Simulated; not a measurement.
# CH4 (triplet): B2PLYP, RPA-PBE over a scan of the distance H1–H2 along a hydrogen transfer, cc-pVDZ

How well do these functionals follow the top wave-function level for CH4 (triplet) over a scan of the distance H1–H2 along a hydrogen transfer?

Computed with an electronic-structure code, Gaussian basis. Level: cc-pVDZ, all electrons in the functionals, frozen cores in the correlation of double hybrids and RPA.

The runs, in order: B2PLYP, RPA-PBE, at 0.693 Å; 0.745 Å; 0.819 Å; 0.893 Å; 0.967 Å; 1.041 Å; 1.115 Å; 1.189 Å; 1.263 Å.

## (1) The system

The geometry derives from fragments relaxed apart (PBE0/def2-TZVP) and kept rigid, so it is no stationary point. A hydrogen atom is moved between rigid fragments.

5 atoms, charge 0, spin multiplicity 3.

Atoms are counted from 1 here; the program's logs count them from 0.

Bond lengths: H1–H2 0.745 Å, C3–H4 1.079 Å, C3–H5 1.079 Å. Angles: H4–C3–H5 134.8°.

No dispersion term is added.

The geometry shown and the zero of energy belong to the point 0.745 Å. The yardstick, FCI, and other wave-function levels (R restricted, U unrestricted, valence and pair active spaces) come from earlier runs.

## (2) B2PLYP, 0.693 Å

File in.yaml:

```yaml
crystal:
  periodic: [false, false, false]
  atoms:
    - {symbol: H, position_ang: [-2.152947, 0.000000, 0.000000]}
    - {symbol: H, position_ang: [-1.459947, 0.000000, 0.000000]}
    - {symbol: C, position_ang: [0.200053, 0.000000, 0.000000]}
    - {symbol: H, position_ang: [0.614521, 0.000000, 0.996161]}
    - {symbol: H, position_ang: [0.614521, 0.000000, -0.996161]}
basis:
  gaussian: {orbitals: cc-pVDZ}
magnetization: {spin_polarized: true, initial_magnetization: 2}
hamiltonian: {xc: {name: B2PLYP}}
correlation: {electrons: outside_noble_gas}
```

The run is started by

```bash
$ dft run in.yaml --threads 1 --pin off --events-out ev --progress --plain --max-ram 2746MiB --backend cpu
```

The program printed:

```text
Functional definition: B2PLYP
  name "B2PLYP"
  cite "Grimme, J. Chem. Phys. 124, 034108 (2006) doi:10.1063/1.2148954"
  cite "Becke, Phys. Rev. A 38, 3098 (1988) doi:10.1103/PhysRevA.38.3098"
  cite "Lee, Yang & Parr, Phys. Rev. B 37, 785 (1988) doi:10.1103/PhysRevB.37.785"
  parameter a = 0.53
  parameter c = 0.27
  exchange = (1 - a)*b88_x + a*exact_x
  correlation = (1 - c)*lyp_c + c*(mp2_os + mp2_ss)
302 factors; integrals over basis functions are off by at most 1.4e-3 eV
mean field evaluation 1: about -1093.5079 eV, gradient 1.0e1 eV
mean field evaluation 2: about -1093.5067 eV, gradient 1.0e1 eV
mean field evaluation 4: about -1094.1908 eV, gradient 1.0e0 eV
mean field evaluation 8: about -1094.2037 eV, gradient 9.0e-3 eV
mean field evaluation 16: about -1094.2037 eV, gradient 2.3e-6 eV
mean field -1094.20369193 eV, -40.2112440004 hartree, gradient 2.3e-6 eV, S^2 2.012333; 0 other end points of the search recorded, 0 dependent functions left out
1 core orbitals not correlated: weight in the atoms' cores, before any rotation towards them, 1.000 or more for the frozen orbitals, at most 0.000 for the correlated occupied ones
reference -1094.20380003 eV, -40.2112479733 hartree; 5, 3 occupied and 28, 30 virtual orbitals, 302 factors
second order -4.16350533 eV of doubles, -0.00000000 eV of singles
Total energy: -1095.32794647 eV, -40.2525595929 hartree
```

It took 0.55 s on 1 thread of AMD EPYC 7R13, shared host.

From the report: ⟨S²⟩ of the determinant 2.012 (pure triplet: 2.00).

## (3) B2PLYP, 0.745 Å

File in.yaml:

```yaml
crystal:
  periodic: [false, false, false]
  atoms:
    - {symbol: H, position_ang: [-2.156214, 0.000000, 0.000000]}
    - {symbol: H, position_ang: [-1.411214, 0.000000, 0.000000]}
    - {symbol: C, position_ang: [0.196786, 0.000000, 0.000000]}
    - {symbol: H, position_ang: [0.611254, 0.000000, 0.996161]}
    - {symbol: H, position_ang: [0.611254, 0.000000, -0.996161]}
basis:
  gaussian: {orbitals: cc-pVDZ}
magnetization: {spin_polarized: true, initial_magnetization: 2}
hamiltonian: {xc: {name: B2PLYP}}
correlation: {electrons: outside_noble_gas}
```

Same command.

The program printed:

```text
Functional definition: B2PLYP
  name "B2PLYP"
  cite "Grimme, J. Chem. Phys. 124, 034108 (2006) doi:10.1063/1.2148954"
  cite "Becke, Phys. Rev. A 38, 3098 (1988) doi:10.1103/PhysRevA.38.3098"
  cite "Lee, Yang & Parr, Phys. Rev. B 37, 785 (1988) doi:10.1103/PhysRevB.37.785"
  parameter a = 0.53
  parameter c = 0.27
  exchange = (1 - a)*b88_x + a*exact_x
  correlation = (1 - c)*lyp_c + c*(mp2_os + mp2_ss)
303 factors; integrals over basis functions are off by at most 1.3e-3 eV
mean field evaluation 1: about -1093.5767 eV, gradient 1.0e1 eV
mean field evaluation 2: about -1093.5756 eV, gradient 1.0e1 eV
mean field evaluation 4: about -1094.2939 eV, gradient 1.0e0 eV
mean field evaluation 8: about -1094.3081 eV, gradient 9.5e-3 eV
mean field evaluation 16: about -1094.3081 eV, gradient 5.6e-6 eV
mean field -1094.30810354 eV, -40.2150810563 hartree, gradient 5.6e-6 eV, S^2 2.014636; 0 other end points of the search recorded, 0 dependent functions left out
1 core orbitals not correlated: weight in the atoms' cores, before any rotation towards them, 1.000 or more for the frozen orbitals, at most 0.000 for the correlated occupied ones
reference -1094.30821417 eV, -40.2150851221 hartree; 5, 3 occupied and 28, 30 virtual orbitals, 303 factors
second order -4.22248304 eV of doubles, -0.00000000 eV of singles
Total energy: -1095.44828459 eV, -40.2569819373 hartree
```

Run time: 0.52 s. Hardware: 1 thread of AMD EPYC 7R13, shared host.

From the report: ⟨S²⟩ of the determinant 2.015 (pure triplet: 2.00).

## (4) B2PLYP, 0.819 Å

File in.yaml:

```yaml
crystal:
  periodic: [false, false, false]
  atoms:
    - {symbol: H, position_ang: [-2.160863, 0.000000, 0.000000]}
    - {symbol: H, position_ang: [-1.341863, 0.000000, 0.000000]}
    - {symbol: C, position_ang: [0.192137, 0.000000, 0.000000]}
    - {symbol: H, position_ang: [0.606605, 0.000000, 0.996161]}
    - {symbol: H, position_ang: [0.606605, 0.000000, -0.996161]}
basis:
  gaussian: {orbitals: cc-pVDZ}
magnetization: {spin_polarized: true, initial_magnetization: 2}
hamiltonian: {xc: {name: B2PLYP}}
correlation: {electrons: outside_noble_gas}
```

The command is unchanged.

The program printed:

```text
Functional definition: B2PLYP
  name "B2PLYP"
  cite "Grimme, J. Chem. Phys. 124, 034108 (2006) doi:10.1063/1.2148954"
  cite "Becke, Phys. Rev. A 38, 3098 (1988) doi:10.1103/PhysRevA.38.3098"
  cite "Lee, Yang & Parr, Phys. Rev. B 37, 785 (1988) doi:10.1103/PhysRevB.37.785"
  parameter a = 0.53
  parameter c = 0.27
  exchange = (1 - a)*b88_x + a*exact_x
  correlation = (1 - c)*lyp_c + c*(mp2_os + mp2_ss)
303 factors; integrals over basis functions are off by at most 1.2e-3 eV
mean field evaluation 1: about -1093.5430 eV, gradient 1.1e1 eV
mean field evaluation 2: about -1093.5423 eV, gradient 1.1e1 eV
mean field evaluation 4: about -1094.3172 eV, gradient 1.1e0 eV
mean field evaluation 8: about -1094.3337 eV, gradient 1.1e-2 eV
mean field evaluation 16: about -1094.3337 eV, gradient 1.8e-6 eV
mean field -1094.33374510 eV, -40.2160233663 hartree, gradient 1.8e-6 eV, S^2 2.019265; 0 other end points of the search recorded, 0 dependent functions left out
1 core orbitals not correlated: weight in the atoms' cores, before any rotation towards them, 1.000 or more for the frozen orbitals, at most 0.000 for the correlated occupied ones
reference -1094.33385968 eV, -40.2160275769 hartree; 5, 3 occupied and 28, 30 virtual orbitals, 303 factors
second order -4.30715273 eV of doubles, -0.00000000 eV of singles
Total energy: -1095.49679091 eV, -40.2587645116 hartree
```

Run time: 0.54 s. Hardware: 1 thread of AMD EPYC 7R13, shared host.

From the report: ⟨S²⟩ of the determinant 2.019 (pure triplet: 2.00).

From 0.745 Å: -0.049 eV.

## (5) B2PLYP, 0.893 Å

File in.yaml:

```yaml
crystal:
  periodic: [false, false, false]
  atoms:
    - {symbol: H, position_ang: [-2.165513, 0.000000, 0.000000]}
    - {symbol: H, position_ang: [-1.272513, 0.000000, 0.000000]}
    - {symbol: C, position_ang: [0.187487, 0.000000, 0.000000]}
    - {symbol: H, position_ang: [0.601955, 0.000000, 0.996161]}
    - {symbol: H, position_ang: [0.601955, 0.000000, -0.996161]}
basis:
  gaussian: {orbitals: cc-pVDZ}
magnetization: {spin_polarized: true, initial_magnetization: 2}
hamiltonian: {xc: {name: B2PLYP}}
correlation: {electrons: outside_noble_gas}
```

Same command.

The program printed:

```text
Functional definition: B2PLYP
  name "B2PLYP"
  cite "Grimme, J. Chem. Phys. 124, 034108 (2006) doi:10.1063/1.2148954"
  cite "Becke, Phys. Rev. A 38, 3098 (1988) doi:10.1103/PhysRevA.38.3098"
  cite "Lee, Yang & Parr, Phys. Rev. B 37, 785 (1988) doi:10.1103/PhysRevB.37.785"
  parameter a = 0.53
  parameter c = 0.27
  exchange = (1 - a)*b88_x + a*exact_x
  correlation = (1 - c)*lyp_c + c*(mp2_os + mp2_ss)
303 factors; integrals over basis functions are off by at most 1.4e-3 eV
mean field evaluation 1: about -1093.4498 eV, gradient 1.1e1 eV
mean field evaluation 2: about -1093.4490 eV, gradient 1.1e1 eV
mean field evaluation 4: about -1094.2903 eV, gradient 1.2e0 eV
mean field evaluation 8: about -1094.3096 eV, gradient 1.2e-2 eV
mean field evaluation 16: about -1094.3096 eV, gradient 1.8e-6 eV
mean field -1094.30962131 eV, -40.2151368333 hartree, gradient 1.8e-6 eV, S^2 2.024337; 0 other end points of the search recorded, 0 dependent functions left out
1 core orbitals not correlated: weight in the atoms' cores, before any rotation towards them, 1.000 or more for the frozen orbitals, at most 0.000 for the correlated occupied ones
reference -1094.30973982 eV, -40.2151411887 hartree; 5, 3 occupied and 28, 30 virtual orbitals, 303 factors
second order -4.38338977 eV of doubles, -0.00000000 eV of singles
Total energy: -1095.49325506 eV, -40.2586345715 hartree
```

Run time: 0.52 s. Hardware: 1 thread of AMD EPYC 7R13, shared host.

From the report: ⟨S²⟩ of the determinant 2.024 (pure triplet: 2.00).

From 0.745 Å: -0.045 eV.

## (6) B2PLYP, 0.967 Å

File in.yaml:

```yaml
crystal:
  periodic: [false, false, false]
  atoms:
    - {symbol: H, position_ang: [-2.170162, 0.000000, 0.000000]}
    - {symbol: H, position_ang: [-1.203162, 0.000000, 0.000000]}
    - {symbol: C, position_ang: [0.182838, 0.000000, 0.000000]}
    - {symbol: H, position_ang: [0.597306, 0.000000, 0.996161]}
    - {symbol: H, position_ang: [0.597306, 0.000000, -0.996161]}
basis:
  gaussian: {orbitals: cc-pVDZ}
magnetization: {spin_polarized: true, initial_magnetization: 2}
hamiltonian: {xc: {name: B2PLYP}}
correlation: {electrons: outside_noble_gas}
```

Same command.

The program printed:

```text
Functional definition: B2PLYP
  name "B2PLYP"
  cite "Grimme, J. Chem. Phys. 124, 034108 (2006) doi:10.1063/1.2148954"
  cite "Becke, Phys. Rev. A 38, 3098 (1988) doi:10.1103/PhysRevA.38.3098"
  cite "Lee, Yang & Parr, Phys. Rev. B 37, 785 (1988) doi:10.1103/PhysRevB.37.785"
  parameter a = 0.53
  parameter c = 0.27
  exchange = (1 - a)*b88_x + a*exact_x
  correlation = (1 - c)*lyp_c + c*(mp2_os + mp2_ss)
303 factors; integrals over basis functions are off by at most 1.2e-3 eV
mean field evaluation 1: about -1093.3694 eV, gradient 1.2e1 eV
mean field evaluation 2: about -1093.3686 eV, gradient 1.2e1 eV
mean field evaluation 4: about -1094.2866 eV, gradient 1.2e0 eV
mean field evaluation 8: about -1094.3084 eV, gradient 1.3e-2 eV
mean field evaluation 16: about -1094.3084 eV, gradient 2.0e-6 eV
mean field -1094.30839167 eV, -40.2150916449 hartree, gradient 2.0e-6 eV, S^2 2.027022; 0 other end points of the search recorded, 0 dependent functions left out
1 core orbitals not correlated: weight in the atoms' cores, before any rotation towards them, 1.000 or more for the frozen orbitals, at most 0.000 for the correlated occupied ones
reference -1094.30851345 eV, -40.2150961203 hartree; 5, 3 occupied and 28, 30 virtual orbitals, 303 factors
second order -4.43845718 eV of doubles, -0.00000000 eV of singles
Total energy: -1095.50689689 eV, -40.2591358993 hartree
```

It took 0.46 s on 1 thread of AMD EPYC 7R13, shared host.

From the report: ⟨S²⟩ of the determinant 2.027 (pure triplet: 2.00).

From 0.745 Å: -0.059 eV.

## (7) B2PLYP, 1.041 Å

File in.yaml:

```yaml
crystal:
  periodic: [false, false, false]
  atoms:
    - {symbol: H, position_ang: [-2.174811, 0.000000, 0.000000]}
    - {symbol: H, position_ang: [-1.133811, 0.000000, 0.000000]}
    - {symbol: C, position_ang: [0.178189, 0.000000, 0.000000]}
    - {symbol: H, position_ang: [0.592657, 0.000000, 0.996161]}
    - {symbol: H, position_ang: [0.592657, 0.000000, -0.996161]}
basis:
  gaussian: {orbitals: cc-pVDZ}
magnetization: {spin_polarized: true, initial_magnetization: 2}
hamiltonian: {xc: {name: B2PLYP}}
correlation: {electrons: outside_noble_gas}
```

The command is unchanged.

The program printed:

```text
Functional definition: B2PLYP
  name "B2PLYP"
  cite "Grimme, J. Chem. Phys. 124, 034108 (2006) doi:10.1063/1.2148954"
  cite "Becke, Phys. Rev. A 38, 3098 (1988) doi:10.1103/PhysRevA.38.3098"
  cite "Lee, Yang & Parr, Phys. Rev. B 37, 785 (1988) doi:10.1103/PhysRevB.37.785"
  parameter a = 0.53
  parameter c = 0.27
  exchange = (1 - a)*b88_x + a*exact_x
  correlation = (1 - c)*lyp_c + c*(mp2_os + mp2_ss)
303 factors; integrals over basis functions are off by at most 1.4e-3 eV
mean field evaluation 1: about -1093.3378 eV, gradient 1.3e1 eV
mean field evaluation 2: about -1093.3371 eV, gradient 1.3e1 eV
mean field evaluation 4: about -1094.3400 eV, gradient 1.3e0 eV
mean field evaluation 8: about -1094.3630 eV, gradient 1.5e-2 eV
mean field evaluation 16: about -1094.3630 eV, gradient 2.1e-6 eV
mean field -1094.36301838 eV, -40.2170991397 hartree, gradient 2.1e-6 eV, S^2 2.025344; 0 other end points of the search recorded, 0 dependent functions left out
1 core orbitals not correlated: weight in the atoms' cores, before any rotation towards them, 1.000 or more for the frozen orbitals, at most 0.000 for the correlated occupied ones
reference -1094.36314227 eV, -40.2171036926 hartree; 5, 3 occupied and 28, 30 virtual orbitals, 303 factors
second order -4.46126932 eV of doubles, -0.00000000 eV of singles
Total energy: -1095.56768499 eV, -40.2613698209 hartree
```

It took 0.7 s on 1 thread of AMD EPYC 7R13, shared host.

From the report: ⟨S²⟩ of the determinant 2.025 (pure triplet: 2.00).

From 0.745 Å: -0.119 eV.

## (8) B2PLYP, 1.115 Å

File in.yaml:

```yaml
crystal:
  periodic: [false, false, false]
  atoms:
    - {symbol: H, position_ang: [-2.179461, 0.000000, 0.000000]}
    - {symbol: H, position_ang: [-1.064461, 0.000000, 0.000000]}
    - {symbol: C, position_ang: [0.173539, 0.000000, 0.000000]}
    - {symbol: H, position_ang: [0.588007, 0.000000, 0.996161]}
    - {symbol: H, position_ang: [0.588007, 0.000000, -0.996161]}
basis:
  gaussian: {orbitals: cc-pVDZ}
magnetization: {spin_polarized: true, initial_magnetization: 2}
hamiltonian: {xc: {name: B2PLYP}}
correlation: {electrons: outside_noble_gas}
```

Launched as before.

The program printed:

```text
Functional definition: B2PLYP
  name "B2PLYP"
  cite "Grimme, J. Chem. Phys. 124, 034108 (2006) doi:10.1063/1.2148954"
  cite "Becke, Phys. Rev. A 38, 3098 (1988) doi:10.1103/PhysRevA.38.3098"
  cite "Lee, Yang & Parr, Phys. Rev. B 37, 785 (1988) doi:10.1103/PhysRevB.37.785"
  parameter a = 0.53
  parameter c = 0.27
  exchange = (1 - a)*b88_x + a*exact_x
  correlation = (1 - c)*lyp_c + c*(mp2_os + mp2_ss)
304 factors; integrals over basis functions are off by at most 1.3e-3 eV
mean field evaluation 1: about -1093.3522 eV, gradient 1.3e1 eV
mean field evaluation 2: about -1093.3514 eV, gradient 1.3e1 eV
mean field evaluation 4: about -1094.4412 eV, gradient 1.3e0 eV
mean field evaluation 8: about -1094.4636 eV, gradient 1.7e-2 eV
mean field evaluation 16: about -1094.4636 eV, gradient 1.8e-6 eV
mean field -1094.46355665 eV, -40.2207938529 hartree, gradient 1.8e-6 eV, S^2 2.020596; 0 other end points of the search recorded, 0 dependent functions left out
1 core orbitals not correlated: weight in the atoms' cores, before any rotation towards them, 1.000 or more for the frozen orbitals, at most 0.000 for the correlated occupied ones
reference -1094.46368159 eV, -40.2207984445 hartree; 5, 3 occupied and 28, 30 virtual orbitals, 304 factors
second order -4.44813752 eV of doubles, -0.00000000 eV of singles
Total energy: -1095.66467872 eV, -40.2649342749 hartree
```

Run time: 0.49 s. Hardware: 1 thread of AMD EPYC 7R13, shared host.

From the report: ⟨S²⟩ of the determinant 2.021 (pure triplet: 2.00).

From 0.745 Å: -0.216 eV.

## (9) B2PLYP, 1.189 Å

File in.yaml:

```yaml
crystal:
  periodic: [false, false, false]
  atoms:
    - {symbol: H, position_ang: [-2.184110, 0.000000, 0.000000]}
    - {symbol: H, position_ang: [-0.995110, 0.000000, 0.000000]}
    - {symbol: C, position_ang: [0.168890, 0.000000, 0.000000]}
    - {symbol: H, position_ang: [0.583358, 0.000000, 0.996161]}
    - {symbol: H, position_ang: [0.583358, 0.000000, -0.996161]}
basis:
  gaussian: {orbitals: cc-pVDZ}
magnetization: {spin_polarized: true, initial_magnetization: 2}
hamiltonian: {xc: {name: B2PLYP}}
correlation: {electrons: outside_noble_gas}
```

The command is unchanged.

The program printed:

```text
Functional definition: B2PLYP
  name "B2PLYP"
  cite "Grimme, J. Chem. Phys. 124, 034108 (2006) doi:10.1063/1.2148954"
  cite "Becke, Phys. Rev. A 38, 3098 (1988) doi:10.1103/PhysRevA.38.3098"
  cite "Lee, Yang & Parr, Phys. Rev. B 37, 785 (1988) doi:10.1103/PhysRevB.37.785"
  parameter a = 0.53
  parameter c = 0.27
  exchange = (1 - a)*b88_x + a*exact_x
  correlation = (1 - c)*lyp_c + c*(mp2_os + mp2_ss)
304 factors; integrals over basis functions are off by at most 1.4e-3 eV
mean field evaluation 1: about -1093.3716 eV, gradient 1.4e1 eV
mean field evaluation 2: about -1093.3705 eV, gradient 1.4e1 eV
mean field evaluation 4: about -1094.5443 eV, gradient 1.2e0 eV
mean field evaluation 8: about -1094.5643 eV, gradient 1.8e-2 eV
mean field evaluation 16: about -1094.5643 eV, gradient 8.3e-6 eV
mean field -1094.56430178 eV, -40.2244961683 hartree, gradient 8.3e-6 eV, S^2 2.015498; 0 other end points of the search recorded, 0 dependent functions left out
1 core orbitals not correlated: weight in the atoms' cores, before any rotation towards them, 1.000 or more for the frozen orbitals, at most 0.000 for the correlated occupied ones
reference -1094.56442713 eV, -40.2245007746 hartree; 5, 3 occupied and 28, 30 virtual orbitals, 304 factors
second order -4.40590053 eV of doubles, -0.00000000 eV of singles
Total energy: -1095.75402027 eV, -40.2682175162 hartree
```

It took 0.61 s on 1 thread of AMD EPYC 7R13, shared host.

From the report: ⟨S²⟩ of the determinant 2.015 (pure triplet: 2.00).

From 0.745 Å: -0.306 eV.

## (10) B2PLYP, 1.263 Å

File in.yaml:

```yaml
crystal:
  periodic: [false, false, false]
  atoms:
    - {symbol: H, position_ang: [-2.188760, 0.000000, 0.000000]}
    - {symbol: H, position_ang: [-0.925760, 0.000000, 0.000000]}
    - {symbol: C, position_ang: [0.164240, 0.000000, 0.000000]}
    - {symbol: H, position_ang: [0.578708, 0.000000, 0.996161]}
    - {symbol: H, position_ang: [0.578708, 0.000000, -0.996161]}
basis:
  gaussian: {orbitals: cc-pVDZ}
magnetization: {spin_polarized: true, initial_magnetization: 2}
hamiltonian: {xc: {name: B2PLYP}}
correlation: {electrons: outside_noble_gas}
```

Same command.

The program printed:

```text
Functional definition: B2PLYP
  name "B2PLYP"
  cite "Grimme, J. Chem. Phys. 124, 034108 (2006) doi:10.1063/1.2148954"
  cite "Becke, Phys. Rev. A 38, 3098 (1988) doi:10.1103/PhysRevA.38.3098"
  cite "Lee, Yang & Parr, Phys. Rev. B 37, 785 (1988) doi:10.1103/PhysRevB.37.785"
  parameter a = 0.53
  parameter c = 0.27
  exchange = (1 - a)*b88_x + a*exact_x
  correlation = (1 - c)*lyp_c + c*(mp2_os + mp2_ss)
304 factors; integrals over basis functions are off by at most 1.6e-3 eV
mean field evaluation 1: about -1093.3221 eV, gradient 1.5e1 eV
mean field evaluation 2: about -1093.3204 eV, gradient 1.5e1 eV
mean field evaluation 4: about -1094.5778 eV, gradient 1.1e0 eV
mean field evaluation 8: about -1094.5947 eV, gradient 1.8e-2 eV
mean field evaluation 16: about -1094.5947 eV, gradient 5.3e-6 eV
mean field -1094.59473433 eV, -40.2256145438 hartree, gradient 5.3e-6 eV, S^2 2.011561; 0 other end points of the search recorded, 0 dependent functions left out
1 core orbitals not correlated: weight in the atoms' cores, before any rotation towards them, 1.000 or more for the frozen orbitals, at most 0.000 for the correlated occupied ones
reference -1094.59485972 eV, -40.2256191518 hartree; 5, 3 occupied and 28, 30 virtual orbitals, 304 factors
second order -4.34681600 eV of doubles, -0.00000000 eV of singles
Total energy: -1095.76850004 eV, -40.2687496380 hartree
```

Run time: 0.61 s. Hardware: 1 thread of AMD EPYC 7R13, shared host.

From the report: ⟨S²⟩ of the determinant 2.012 (pure triplet: 2.00).

From 0.745 Å: -0.320 eV.

## (11) RPA-PBE, 0.693 Å

File in.yaml:

```yaml
crystal:
  periodic: [false, false, false]
  atoms:
    - {symbol: H, position_ang: [-2.152947, 0.000000, 0.000000]}
    - {symbol: H, position_ang: [-1.459947, 0.000000, 0.000000]}
    - {symbol: C, position_ang: [0.200053, 0.000000, 0.000000]}
    - {symbol: H, position_ang: [0.614521, 0.000000, 0.996161]}
    - {symbol: H, position_ang: [0.614521, 0.000000, -0.996161]}
basis:
  gaussian: {orbitals: cc-pVDZ}
magnetization: {spin_polarized: true, initial_magnetization: 2}
hamiltonian: {xc: {name: PBE}}
correlation: {method: rpa, electrons: outside_noble_gas}
```

Same command.

The program printed:

```text
Functional definition: PBE
  name "PBE"
  cite "Perdew, Burke & Ernzerhof, Phys. Rev. Lett. 77, 3865 (1996) doi:10.1103/PhysRevLett.77.3865"
  parent pbe
  parameter kappa = 0.804
  parameter beta = 0.06672455060314922
  exchange = pbe_x(kappa = kappa, mu = beta*pi^2/3)
  correlation = pbe_c(beta = beta)
302 factors; integrals over basis functions are off by at most 1.4e-3 eV
mean field evaluation 1: about -1093.0357 eV, gradient 1.8e1 eV
mean field evaluation 2: about -1093.0321 eV, gradient 1.8e1 eV
mean field evaluation 4: about -1094.9448 eV, gradient 1.7e0 eV
mean field evaluation 8: about -1094.9675 eV, gradient 1.1e-2 eV
mean field evaluation 16: about -1094.9675 eV, gradient 1.9e-6 eV
mean field -1094.96746394 eV, -40.2393121042 hartree, gradient 1.9e-6 eV, S^2 2.006799; 0 other end points of the search recorded, 0 dependent functions left out
1 core orbitals not correlated: weight in the atoms' cores, before any rotation towards them, 1.000 or more for the frozen orbitals, at most 0.000 for the correlated occupied ones
reference -1089.00741278 eV, -40.0202842639 hartree; 5, 3 occupied and 28, 30 virtual orbitals, 302 factors
Total energy: -1096.09385346 eV, -40.2807061557 hartree
```

Wall time 0.52 s (1 thread of AMD EPYC 7R13, shared host).

From the report: ⟨S²⟩ of the determinant 2.007 (pure triplet: 2.00).

[end of part 1 of 2]
